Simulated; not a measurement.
# How the band gap of SnS (Pnma, No. 62) moves with the method

The reference, 1.08 eV (measured, temperature not stated, not corrected to a static lattice, compiled measured gap; kind and temperature not stated; as tabulated in Kothakonda et al. (2022), arXiv:2208.02841), is not set against levels without spin–orbit coupling.

```
level (code)         value (eV)  cell (Å³/atom)
-------------------  ----------  --------------
PBEsol+SOC         ___           23.40
PBE-D3(BJ)        0.76           23.76
PBE-D4            0.76           23.76
```

Q: What belongs in the gaps?

A: 
- PBEsol+SOC, value (eV): 0.63 (indirect)

Computed values are for a static lattice. Spin–orbit coupling is included only where a level's name says +SOC; with heavier elements it mostly lowers gaps and can invert bands.  PBEsol+SOC: the cell comes from a level without a dispersion term, which matters for the spacing of layers, chains or molecules. PBEsol+SOC, PBE-D3(BJ), PBE-D4: the relaxation could not lower the start's symmetry, so the cell can be a saddle point above a distorted one. PBE-D3(BJ), PBE-D4: the gap is read on the k mesh or supercell of the run alone and can be too large. PBE-D4: a distance lies near a switch of the dispersion term, which can move the cell. PBEsol+SOC and PBE-D3(BJ) are each taken at their own relaxed cell. PBE-D4 is taken at the PBE-D3(BJ) cell, so the equal gaps and volumes of these two don't show that the dispersion terms agree. Cutoffs and k meshes differ between the levels. The program's density-functional and Hartree–Fock values are scalar-relativistic unless marked +SOC, with PAW data made under PBE.
